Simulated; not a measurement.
# AlBH₂ (triplet): one geometry, many settings at distance Al2–H4 = 1.288 Å

Aim: run AlBH₂ (triplet) at one geometry under a spread of methods and options, and see what each costs and gives.

Method: the settings change from run to run; program: unnamed code, Gaussian basis.

29 further runs of the same task are left out: 2 for a mislabelled method, 21 that didn't finish, 6 set aside as unsound or not needed.

## Step 1: The geometry

The geometry derives from a PBE0/def2-TZVP stationary point (not a proven minimum). One bond is set to the value named and the two fragments are kept rigid.

4 atoms, charge 0, spin multiplicity 3.

Atoms are counted from 1 here; the program's logs count them from 0.

Bond lengths: B1–Al2 2.079 Å, Al2–H3 1.585 Å, Al2–H4 1.288 Å. Angles: B1–Al2–H3 117.0°, B1–Al2–H4 117.0°, H3–Al2–H4 125.9°.

## Step 2: NEVPT4(SD)(6,6)/6-31G

Contents of in.yaml:

```yaml
crystal:
  periodic: [false, false, false]
  atoms:
    - {symbol: B, position_ang: [0.000000, 0.006689, 1.547704]}
    - {symbol: Al, position_ang: [0.000000, 0.006689, -0.531624]}
    - {symbol: H, position_ang: [0.000000, -1.404638, -1.252131]}
    - {symbol: H, position_ang: [0.000000, 1.153845, -1.117267]}
basis:
  gaussian: {orbitals: 6-31G}
magnetization: {spin_polarized: false, initial_magnetization: 2}
correlation: {method: fic_nevpt4_sd, electrons: outside_noble_gas, active_space: {window: {electrons: 6, orbitals: 6}, states: [{multiplicity: 3, weights: [0.5, 1, 0.5, 1]}]}}
scf: {lower_state_search: off}
```

The run is started by

```sh
$ dft run in.yaml --threads 1 --pin off --events-out ev --progress --plain --max-ram 2393MiB
```

The log of the run:

```text
Functional definition: HF
  name "HF"
  cite "Fock, Z. Phys. 61, 126 (1930) doi:10.1007/BF01340294"
  parent pbe
  exchange = exact_x
  correlation = 0
these checks for a lower state are left out or cut short: stability, starts, cluster_reference, orbital_swaps, neighbouring_geometries, increment
572 factors; integrals over basis functions are off by at most 1.6e-7 eV
mean field evaluation 1: about -7278.3417 eV, gradient 9.1e0 eV
mean field evaluation 2: about -7278.3489 eV, gradient 9.1e0 eV
mean field evaluation 4: about -7279.8959 eV, gradient 2.1e0 eV
mean field evaluation 8: about -7280.0916 eV, gradient 8.5e-2 eV
mean field -7280.09166260 eV, -267.5384339770 hartree, gradient 1.7e-6 eV, S^2 2.000000; 0 other end points of the search recorded, 0 dependent functions left out
reference -7280.09166260 eV, -267.5384339770 hartree; 11, 9 occupied and 15, 17 virtual orbitals, 572 factors
state -7280.45666791 eV, -267.5518476750 hartree
state -7279.83628526 eV, -267.5290490332 hartree
state -7278.74188250 eV, -267.4888304733 hartree
state -7276.56199985 eV, -267.4087212636 hartree
state -7280.45666791 eV, -267.5518476750 hartree; corrected -7282.28964474 eV, -267.6192083309 hartree
state -7279.83628526 eV, -267.5290490332 hartree; corrected -7281.58915254 eV, -267.5934657176 hartree
state -7278.74188250 eV, -267.4888304733 hartree; corrected -7280.65605063 eV, -267.5591748548 hartree
state -7276.56199985 eV, -267.4087212636 hartree; corrected -7278.80439842 eV, -267.4911278912 hartree
Total energy: -7280.62213288 eV, -267.5579284005 hartree
Checks for a lower state left out: stability, starts, cluster_reference, orbital_swaps, neighbouring_geometries, increment
```

Wall time 1.4 s (1 thread of Arm Neoverse V1, shared host).

From the report: 192 determinants; active occupations (of the averaged states) 1.99, 1.91, 0.88, 0.52, 0.39, 0.31.

## Step 3: NEVPT2(2,8)/6-31G

Changes to in.yaml since step 2:

```diff
@@ -10,3 +10,3 @@
 magnetization: {spin_polarized: false, initial_magnetization: 2}
-correlation: {method: fic_nevpt4_sd, electrons: outside_noble_gas, active_space: {window: {electrons: 6, orbitals: 6}, states: [{multiplicity: 3, weights: [0.5, 1, 0.5, 1]}]}}
-scf: {lower_state_search: off}
+correlation: {method: sc_nevpt2, electrons: all, active_space: {window: {electrons: 2, orbitals: 8}, states: [{multiplicity: 3, weights: [0.5, 1, 1]}]}}
+output: {forces: true}
```

Launched as before.

The log of the run (excerpt; [...] marks lines left out):

```text
Functional definition: HF
  name "HF"
  cite "Fock, Z. Phys. 61, 126 (1930) doi:10.1007/BF01340294"
  parent pbe
[...]
572 factors; integrals over basis functions are off by at most 1.6e-7 eV
[...]
mean field -7280.09166260 eV, -267.5384339770 hartree, gradient 1.7e-6 eV, S^2 2.000000; 6 other end points of the search recorded, 0 dependent functions left out
reference -7280.09166260 eV, -267.5384339770 hartree; 11, 9 occupied and 15, 17 virtual orbitals, 572 factors
state -7280.11387893 eV, -267.5392504124 hartree
state -7279.53344741 eV, -267.5179199474 hartree
state -7278.15604387 eV, -267.4673013008 hartree
state -7280.11387893 eV, -267.5392504124 hartree; corrected -7281.68856106 eV, -267.5971189132 hartree
state -7279.53344741 eV, -267.5179199474 hartree; corrected -7281.04948655 eV, -267.5736333583 hartree
state -7278.15604387 eV, -267.4673013008 hartree; corrected -7279.84157370 eV, -267.5292433797 hartree
[...]
Total energy: -7280.69413632 eV, -267.5605744779 hartree
Atom 0 at     0.000000     0.006689     1.547704 Å, force    -0.000000    -0.042775     0.551353 eV/Å
Atom 1 at     0.000000     0.006689    -0.531624 Å, force    -0.000000    -6.712210     3.313130 eV/Å
Atom 2 at     0.000000    -1.404638    -1.252131 Å, force    -0.000000    -0.262440    -0.165569 eV/Å
Atom 3 at     0.000000     1.153845    -1.117267 Å, force     0.000000     7.017425    -3.698913 eV/Å
Dipole moment:    -0.000000     0.086603    -0.077242 e Å
```

Wall time 2.5 s (1 thread of Arm Neoverse V1, shared host).

From the report: 24 determinants; active occupations (of the averaged states) 0.80, 0.60, 0.60, 0.00, 0.00, 0.00, 0.00, 0.00.

## Step 4: CCSD(T) on ROHF/STO-3G

Contents of in.yaml:

```yaml
crystal:
  periodic: [false, false, false]
  atoms:
    - {symbol: B, position_ang: [0.000000, 0.006689, 1.547704]}
    - {symbol: Al, position_ang: [0.000000, 0.006689, -0.531624]}
    - {symbol: H, position_ang: [0.000000, -1.404638, -1.252131]}
    - {symbol: H, position_ang: [0.000000, 1.153845, -1.117267]}
basis:
  gaussian: {orbitals: STO-3G}
magnetization: {spin_polarized: false, initial_magnetization: 2}
correlation: {method: ccsd_t, electrons: all, diis_vectors: 4}
scf: {omitted_lower_state_checks: [cluster_reference]}
output: {forces: true}
```

The command is unchanged.

The log of the run (excerpt; [...] marks lines left out):

```text
Functional definition: HF
  name "HF"
  cite "Fock, Z. Phys. 61, 126 (1930) doi:10.1007/BF01340294"
  parent pbe
[...]
180 factors; integrals over basis functions are off by at most 1.6e-4 eV
[...]
mean field -7192.86501076 eV, -264.3329136463 hartree, gradient 7.3e-6 eV, S^2 2.000000; 6 other end points of the search recorded, 0 dependent functions left out
reference -7192.86501076 eV, -264.3329136463 hartree; 11, 9 occupied and 5, 7 virtual orbitals, 180 factors
second order -1.25499754 eV of doubles, -0.00035931 eV of singles
cycle   1  -1.57887494 eV  change   -3.2e-1 eV  update   5.8e-2
[...]
cycle  18  -1.84155472 eV  change    2.5e-8 eV  update   1.5e-7
perturbative correction -0.03427263 eV, -0.0012594960 hartree
[...]
Total energy: -7194.74083810 eV, -264.4018490298 hartree
Atom 0 at     0.000000     0.006689     1.547704 Å, force     0.000000    -0.041994    -1.684907 eV/Å
Atom 1 at     0.000000     0.006689    -0.531624 Å, force    -0.000000    -7.892748     4.717614 eV/Å
Atom 2 at     0.000000    -1.404638    -1.252131 Å, force     0.000000     1.487581     0.569039 eV/Å
Atom 3 at     0.000000     1.153845    -1.117267 Å, force     0.000000     6.447160    -3.601746 eV/Å
Dipole moment:    -0.000000     0.055136    -0.017755 e Å
Checks for a lower state left out: cluster_reference
```

Wall time 0.66 s (1 thread of Arm Neoverse V1, shared host).

From the report: correlation -1.8758 eV; T1 0.013; largest double amplitude 0.09.

## Step 5: CCSD(T) on ROHF/def2-SVPD

Changes to in.yaml since step 4:

```diff
@@ -8,6 +8,5 @@
 basis:
-  gaussian: {orbitals: STO-3G}
+  gaussian: {orbitals: def2-SVPD}
 magnetization: {spin_polarized: false, initial_magnetization: 2}
-correlation: {method: ccsd_t, electrons: all, diis_vectors: 4}
-scf: {omitted_lower_state_checks: [cluster_reference]}
-output: {forces: true}
+correlation: {method: ccsd_t, electrons: valence}
+accuracy: high
```

The command is unchanged.

The log of the run (excerpt; [...] marks lines left out):

```text
Functional definition: HF
  name "HF"
  cite "Fock, Z. Phys. 61, 126 (1930) doi:10.1007/BF01340294"
  parent pbe
[...]
1157 factors; integrals over basis functions are off by at most 3.6e-9 eV
[...]
mean field -7278.77177165 eV, -267.4899288793 hartree, gradient 2.9e-8 eV, S^2 2.000000; 7 other end points of the search recorded, 0 dependent functions left out
[...]
determinant -7278.77177165 eV, -267.4899288793 hartree, with singles and doubles -7282.65029366 eV, -267.6324619344 hartree
determinant -7278.30805590 eV, -267.4728876400 hartree, with singles and doubles -7282.09996346 eV, -267.6122376724 hartree
determinant -7276.91917289 eV, -267.4218471306 hartree, with singles and doubles -7281.14295087 eV, -267.5770681086 hartree
6 core orbitals not correlated: weight in the atoms' cores, before any rotation towards them, 1.000 or more for the frozen orbitals, at most 0.000 for the correlated occupied ones
reference -7278.77177165 eV, -267.4899288793 hartree; 5, 3 occupied and 49, 51 virtual orbitals, 1157 factors
second order -2.88649700 eV of doubles, -0.03684924 eV of singles
cycle   1  -3.84917774 eV  change   -1.5e-1 eV  update   2.4e-2
[...]
cycle  26  -3.87341808 eV  change  -2.9e-10 eV  update  8.4e-10
perturbative correction -0.09933749 eV, -0.0036505854 hartree
Total energy: -7282.74452721 eV, -267.6359249535 hartree
```

Run time: 7 s. Hardware: 1 thread of Arm Neoverse V1, shared host; peak memory 0.3 GiB.

From the report: correlation -3.9728 eV; T1 0.031; largest double amplitude 0.04.

## Step 6: NEVPT2(4,8)/cc-pVDZ

Changes to in.yaml since step 5:

```diff
@@ -8,5 +8,5 @@
 basis:
-  gaussian: {orbitals: def2-SVPD}
+  gaussian: {orbitals: cc-pVDZ}
 magnetization: {spin_polarized: false, initial_magnetization: 2}
-correlation: {method: ccsd_t, electrons: valence}
+correlation: {method: sc_nevpt2, electrons: valence, active_space: {window: {electrons: 4, orbitals: 8}}}
 accuracy: high
```

The command is unchanged.

The log of the run (excerpt; [...] marks lines left out):

```text
Functional definition: HF
  name "HF"
  cite "Fock, Z. Phys. 61, 126 (1930) doi:10.1007/BF01340294"
  parent pbe
[...]
901 factors; integrals over basis functions are off by at most 3.3e-9 eV
[...]
mean field -7281.45830396 eV, -267.5886571207 hartree, gradient 1.3e-8 eV, S^2 2.000000; 6 other end points of the search recorded, 0 dependent functions left out
reference -7281.45830396 eV, -267.5886571207 hartree; 11, 9 occupied and 31, 33 virtual orbitals, 901 factors
state -7282.66278611 eV, -267.6329210234 hartree
state -7282.66278611 eV, -267.6329210234 hartree; corrected -7284.60460740 eV, -267.7042816397 hartree
state -7282.28470519 eV, -267.6190268059 hartree
state -7282.28470519 eV, -267.6190268059 hartree; corrected -7284.35084149 eV, -267.6949559146 hartree
state -7282.66278611 eV, -267.6329210234 hartree; corrected -7284.60460740 eV, -267.7042816397 hartree
Total energy: -7284.60460740 eV, -267.7042816397 hartree
```

Wall time 11 s (1 thread of Arm Neoverse V1, shared host).

From the report: 390 determinants; active occupations 1.94, 1.00, 0.99, 0.03, 0.02, 0.02, 0.01, 0.01.

## Step 7: HF/6-31G

Changes to in.yaml since step 6:

```diff
@@ -8,5 +8,5 @@
 basis:
-  gaussian: {orbitals: cc-pVDZ}
+  gaussian: {orbitals: 6-31G, point_charges: [{charge: 1.00, position_ang: [2.903, 0.428, 0.566]}]}
 magnetization: {spin_polarized: false, initial_magnetization: 2}
-correlation: {method: sc_nevpt2, electrons: valence, active_space: {window: {electrons: 4, orbitals: 8}}}
-accuracy: high
+hamiltonian: {xc: hf}
+output: {orbitals: {seedname: orbitals}}
```

Same command.

The log of the run:

```text
Functional definition: HF
  name "HF"
  cite "Fock, Z. Phys. 61, 126 (1930) doi:10.1007/BF01340294"
  parent pbe
  exchange = exact_x
  correlation = 0
328 factors; integrals over basis functions are off by at most 1.5e-4 eV
mean field evaluation 1: about -7278.4918 eV, gradient 9.5e0 eV
mean field evaluation 2: about -7278.5415 eV, gradient 9.5e0 eV
mean field evaluation 4: about -7280.0161 eV, gradient 2.0e0 eV
mean field evaluation 8: about -7280.2094 eV, gradient 1.8e-1 eV
mean field evaluation 16: about -7278.9348 eV, gradient 3.6e0 eV
mean field evaluation 32: about -7279.3416 eV, gradient 1.3e0 eV
mean field evaluation 64: about -7280.0967 eV, gradient 1.2e0 eV
mean field -7280.20990235 eV, -267.5427792079 hartree, gradient 5.5e-5 eV, S^2 2.000000; 0 other end points of the search recorded, 0 dependent functions left out
reference -7280.20990235 eV, -267.5427792079 hartree; 11, 9 occupied and 15, 17 virtual orbitals, 328 factors
Total energy: -7280.20990235 eV, -267.5427792079 hartree
```

It took 0.21 s on 1 thread of Arm Neoverse V1, shared host.

## Step 8: NEVPT2(4,5)/def2-mTZVP

Contents of in.yaml:

```yaml
crystal:
  periodic: [false, false, false]
  atoms:
    - {symbol: B, position_ang: [0.000000, 0.006689, 1.547704]}
    - {symbol: Al, position_ang: [0.000000, 0.006689, -0.531624]}
    - {symbol: H, position_ang: [0.000000, -1.404638, -1.252131]}
    - {symbol: H, position_ang: [0.000000, 1.153845, -1.117267]}
basis:
  gaussian: {orbitals: def2-mTZVP, point_charges: [{charge: -0.50, position_ang: [2.667, 0.104, -0.578]}]}
magnetization: {spin_polarized: false, initial_magnetization: 2}
correlation: {method: sc_nevpt2, electrons: valence, active_space: {window: {electrons: 4, orbitals: 5}}}
scf: {lower_state_search: light}
```

Same command.

The log of the run:

```text
Functional definition: HF
  name "HF"
  cite "Fock, Z. Phys. 61, 126 (1930) doi:10.1007/BF01340294"
  parent pbe
  exchange = exact_x
  correlation = 0
439 factors; integrals over basis functions are off by at most 1.1e-3 eV
mean field evaluation 1: about -7280.3470 eV, gradient 9.8e0 eV
mean field evaluation 2: about -7280.3518 eV, gradient 9.9e0 eV
mean field evaluation 4: about -7281.9344 eV, gradient 1.8e0 eV
mean field evaluation 8: about -7282.0541 eV, gradient 9.0e-2 eV
mean field evaluation 16: about -7281.9015 eV, gradient 1.3e0 eV
mean field -7282.05417957 eV, -267.6105551457 hartree, gradient 1.0e-5 eV, S^2 2.000000; 4 other end points of the search recorded, 0 dependent functions left out
reference -7282.05417957 eV, -267.6105551457 hartree; 11, 9 occupied and 36, 38 virtual orbitals, 439 factors
state -7282.53238811 eV, -267.6281289853 hartree
state -7282.53238811 eV, -267.6281289853 hartree; corrected -7284.37819768 eV, -267.6959612359 hartree
Total energy: -7284.37819768 eV, -267.6959612359 hartree
```

Run time: 1.1 s. Hardware: 1 thread of Arm Neoverse V1, shared host.

From the report: 100 determinants; active occupations 1.97, 1.00, 1.00, 0.02, 0.01.

## Step 9: CCSDT(Q) on UHF/6-31G

Contents of in.yaml:

```yaml
crystal:
  periodic: [false, false, false]
  atoms:
    - {symbol: B, position_ang: [0.000000, 0.006689, 1.547704]}
    - {symbol: Al, position_ang: [0.000000, 0.006689, -0.531624]}
    - {symbol: H, position_ang: [0.000000, -1.404638, -1.252131]}
    - {symbol: H, position_ang: [0.000000, 1.153845, -1.117267]}
basis:
  gaussian: {orbitals: 6-31G}
magnetization: {spin_polarized: true, initial_magnetization: 2}
correlation: {method: ccsdt_q, electrons: all}
scf: {lower_state_search: off}
```

Launched as before.

The log of the run (excerpt; [...] marks lines left out):

```text
Functional definition: HF
  name "HF"
  cite "Fock, Z. Phys. 61, 126 (1930) doi:10.1007/BF01340294"
  parent pbe
[...]
572 factors; integrals over basis functions are off by at most 1.6e-7 eV
[...]
mean field -7280.10422622 eV, -267.5388956816 hartree, gradient 5.4e-6 eV, S^2 2.001505; 0 other end points of the search recorded, 0 dependent functions left out
reference -7280.10422622 eV, -267.5388956816 hartree; 11, 9 occupied and 15, 17 virtual orbitals, 572 factors
second order -1.63283627 eV of doubles, -0.00000000 eV of singles
cycle   1  -2.04100218 eV  change   -4.1e-1 eV  update   6.7e-2
[...]
cycle  18  -2.40426823 eV  change   -2.6e-7 eV  update   1.9e-6
perturbative correction -0.00235876 eV, -0.0000866827 hartree
Total energy: -7282.51085321 eV, -267.6273375922 hartree
Checks for a lower state left out: stability, starts, cluster_reference, orbital_swaps, neighbouring_geometries, increment
```

Wall time 16 s (1 thread of Arm Neoverse V1, shared host); peak memory 0.4 GiB.

From the report: ⟨S²⟩ of the determinant 2.002 (pure triplet: 2.00); correlation -2.4066 eV; T1 0.021; largest double amplitude 0.06.

## Step 10: CCSDT(Q)/B on UHF/STO-3G

Changes to in.yaml since step 9:

```diff
@@ -8,5 +8,5 @@
 basis:
-  gaussian: {orbitals: 6-31G}
+  gaussian: {orbitals: STO-3G}
 magnetization: {spin_polarized: true, initial_magnetization: 2}
-correlation: {method: ccsdt_q, electrons: all}
-scf: {lower_state_search: off}
+correlation: {method: ccsdt_q_b, electrons: all}
+scf: {lower_state_search: full}
```

Launched as before.

The log of the run (excerpt; [...] marks lines left out):

```text
Functional definition: HF
  name "HF"
  cite "Fock, Z. Phys. 61, 126 (1930) doi:10.1007/BF01340294"
  parent pbe
[...]
263 factors; integrals over basis functions are off by at most 2.3e-8 eV
[...]
mean field -7192.86561510 eV, -264.3329358555 hartree, gradient 9.9e-6 eV, S^2 2.000056; 11 other end points of the search recorded, 0 dependent functions left out
determinant -7192.86561510 eV, -264.3329358555 hartree, with singles and doubles -7194.70725892 eV, -264.4006150175 hartree
determinant -7192.51892802 eV, -264.3201953405 hartree, with singles and doubles -7194.24188865 eV, -264.3835129755 hartree
determinant -7190.56797478 eV, -264.2484991310 hartree, with singles and doubles -7192.24365330 eV, -264.3100791809 hartree
determinant -7192.86561510 eV, -264.3329358555 hartree, with singles and doubles -7194.70674115 eV, -264.4005959898 hartree
determinant -7192.51892802 eV, -264.3201953405 hartree, with singles and doubles -7194.24189834 eV, -264.3835133318 hartree
reference -7192.86561510 eV, -264.3329358555 hartree; 11, 9 occupied and 5, 7 virtual orbitals, 263 factors
second order -1.25511879 eV of doubles, -0.00000000 eV of singles
cycle   1  -1.57869735 eV  change   -3.2e-1 eV  update   5.9e-2
[...]
cycle  16  -1.89234403 eV  change    1.3e-6 eV  update   1.5e-6
perturbative correction -0.00162866 eV, -0.0000598520 hartree
Total energy: -7194.75958779 eV, -264.4025380679 hartree
```

It took 7.5 s on 1 thread of Arm Neoverse V1, shared host; peak memory 0.31 GiB.

From the report: ⟨S²⟩ of the determinant 2.000 (pure triplet: 2.00); correlation -1.8940 eV; T1 0.014; largest double amplitude 0.09.

## Step 11: The runs in one table

| level | correlated | functions | energy (eV) | time |
| --- | --- | --- | --- | --- |
| NEVPT4(SD)(6,6)/6-31G (mean of several states) | outside noble gas | 26 | -7280.6221 | 1.4 s |
| NEVPT2(2,8)/6-31G (mean of several states) | all | 26 | -7280.6941 | 2.5 s |
| CCSD(T) on ROHF/STO-3G | all | 16 | -7194.7408 | 0.66 s |
| CCSD(T) on ROHF/def2-SVPD | valence | 60 | -7282.7445 | 7 s |
| NEVPT2(4,8)/cc-pVDZ | valence | 42 | -7284.6046 | 11 s |
| HF/6-31G (beside a point charge) |  | 26 | -7280.2099 | 0.21 s |
| NEVPT2(4,5)/def2-mTZVP (beside a point charge) | valence | 47 | -7284.3782 | 1.1 s |
| CCSDT(Q) on UHF/6-31G | all | 26 | -7282.5109 | 16 s |
| CCSDT(Q)/B on UHF/STO-3G | all | 16 | -7194.7596 | 7.5 s |

## Step 12: What came out

```
quantity                                     value
    runs                                         9
quickest  HF/6-31G (beside a point charge), 0.21 s
 slowest               CCSDT(Q) on UHF/6-31G, 16 s
```

**Reading.** Total energies in different bases, with other cores or another treatment of relativity can't be set against each other. CCSDT(Q) on UHF/6-31G took 74 times as long as HF/6-31G (beside a point charge); the jobs differ in more than the method.
